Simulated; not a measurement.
We consider B20 (FeSi-type) RuSi, described by revPBE (plane waves, PAW).

Numerical settings: plane-wave cutoff 520 eV, 8×8×8 k mesh, Fermi–Dirac smearing 0.01 eV, no spin polarisation, scalar-relativistic PAW data made under PBE.

Cell (relaxed at this level):

```yaml
crystal:
  lattice:
    - [4.75184, 0.00000, 0.00000]
    - [0.00000, 4.75184, 0.00000]
    - [0.00000, 0.00000, 4.75184]
  atoms:
    - { symbol: Si, position: [0.16251, 0.33749, 0.66251] }
    - { symbol: Si, position: [0.66251, 0.16251, 0.33749] }
    - { symbol: Si, position: [0.83749, 0.83749, 0.83749] }
    - { symbol: Si, position: [0.33749, 0.66251, 0.16251] }
    - { symbol: Ru, position: [0.87100, 0.62900, 0.37100] }
    - { symbol: Ru, position: [0.37100, 0.87100, 0.62900] }
    - { symbol: Ru, position: [0.12900, 0.12900, 0.12900] }
    - { symbol: Ru, position: [0.62900, 0.37100, 0.87100] }
```

Task: What does this level give for the smallest direct gap on the k points sampled, pressure derivative B′ of the bulk modulus, band gap, direct gap at Γ and bulk modulus?

Result: 
- smallest direct gap on the k points sampled = 0.33 eV
- pressure derivative B′ of the bulk modulus = 5.4
- band gap = 0.23 eV
- direct gap at Γ = 1.29 eV
- bulk modulus = 200 GPa

Measured, for comparison: band gap 0.28 ± 0.03 eV (temperature not stated, not corrected to a static lattice, resistivity; middle of the range; as tabulated in Tomczak (2018), arXiv:1802.07220).

Note: the bulk modulus comes from volumes at which shape and atoms were relaxed.

Spin–orbit coupling is not included.

The computed numbers hold no vibrational or temperature effects.

Computing time: about 8 core-minutes (a rough figure).
